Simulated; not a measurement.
InSb (zinc blende): measured values beside static-lattice DFT from the program (plane waves, PAW), each functional on its own relaxed cell.

Basis and source of the measured values:
- a, V: static lattice; 0 K; static lattice: zero-point anharmonic expansion removed; as given in Daniel Mejia-Rodriguez, S. B. Trickey, Physical review. B. (2018), arXiv:1807.09216
- B₀: static lattice; 0 K; 0 K value with the zero-point phonon effect removed; as given in Daniel Mejia-Rodriguez, S. B. Trickey, Physical review. B. (2018), arXiv:1807.09216
- gap: E0, Γ; static lattice; as given in arXiv:2302.06325
- ΔH_f: room temperature; 298 K; as given in Yubo Zhang, Daniil A. Kitchaev, Julia Yang et al., npj Computational Materials (2018), doi:10.1038/s41524-018-0065-z

```json
[
 {"quantity": "a (Å)", "measured": "6.468", "PBE": "[?]"},
 {"quantity": "V (Å³/atom)", "measured": "33.82", "PBE": "[?]"},
 {"quantity": "B₀ (GPa)", "measured": "46.1", "PBE": "[?]"},
 {"quantity": "gap (eV)", "measured": "0.26", "PBE": "[?]"},
 {"quantity": "ΔH_f (eV/atom)", "measured": "-0.16", "PBE": "[?]"}
]
```

Problem. What belongs in the gaps?

Solution. 
- a (Å), PBE: 6.635
- V (Å³/atom), PBE: 36.52
- B₀ (GPa), PBE: 36.7
- gap (eV), PBE: 0.00
- ΔH_f (eV/atom), PBE: -0.13

Errors where the measurement is reduced to the static lattice: a: PBE 2.6 %; V: PBE 8.0 %; B₀: PBE -20.4 %; gap: PBE -100.0 %.

Where the basis is not the static lattice, differences also hold thermal and zero-point effects, which the calculations leave out.

The cell was relaxed under the symmetry of its start. Scalar-relativistic: spin–orbit coupling is off unless named, which matters more the heavier the elements.

Potentials: the earlier of the program's two PAW sets.

The program is a plane-wave DFT code.

Formation energies count from the lowest solids of the elements computed at the same level, not from gases.
